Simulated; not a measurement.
In the unnamed program at the r²SCAN level (PAW), KBr in the rock salt structure (Fm-3m) relaxes to a = 6.609 Å. K has 6 nearest neighbours from 3.30 Å (octahedral); Br has 6 nearest neighbours from 3.30 Å (octahedral). Its formation energy from the elements is -1.99 eV/atom, with no fitted shifts.

The Kohn–Sham gap is 5.07 eV (direct). The valence maximum lies at Γ and the conduction minimum at Γ. The screened hybrid HSE06 puts the gap at 5.59 eV. Gap from r²SCAN with spin–orbit coupling: 4.91 eV. Electrons at the band edge weigh 0.39 mₑ (isotropic).

An equation-of-state fit gives a bulk modulus of 159 kbar. The relaxed-ion elastic constants in GPa are C11 = 38.7, C12 = 4.6, C44 = 5.3. The elastic constants imply a Debye temperature near 178 K. Perturbation theory gives ε∞ = 2.44. Letting the ions move raises it to ε0 = 4.81. Born charges are K +1.11, Br -1.11 e. The phonon dispersion is stable (no imaginary branch). Without the LO–TO term the highest mode at Γ lies at 116 cm⁻¹. Bader charges are K +0.84, Br -0.84 e.

Measured, for comparison: gap (eV) 7.40 [temperature not stated; as given in arXiv:cond-mat/9809176] against 5.07 (4.91 with spin–orbit coupling); HSE06 5.59; a (Å) 6.541 [0 K or low temperature; as given in Klaus Doll, Hermann Stoll, Physical review. B, Condensed matter (1998), arXiv:cond-mat/9801031] against 6.609; B₀ (GPa) 17.9 [0 K or low temperature; 0 K; as given in Klaus Doll, Hermann Stoll, Physical review. B, Condensed matter (1998), arXiv:cond-mat/9801031] against 15.9. The calculation is for a static lattice.

Symmetry was held in the r²SCAN relaxation. The references are the lowest solids computed at this level, not always the standard phases. Scalar-relativistic: spin–orbit coupling is off unless named, which matters more the heavier the elements.

Potentials: the later of the program's two PAW sets.
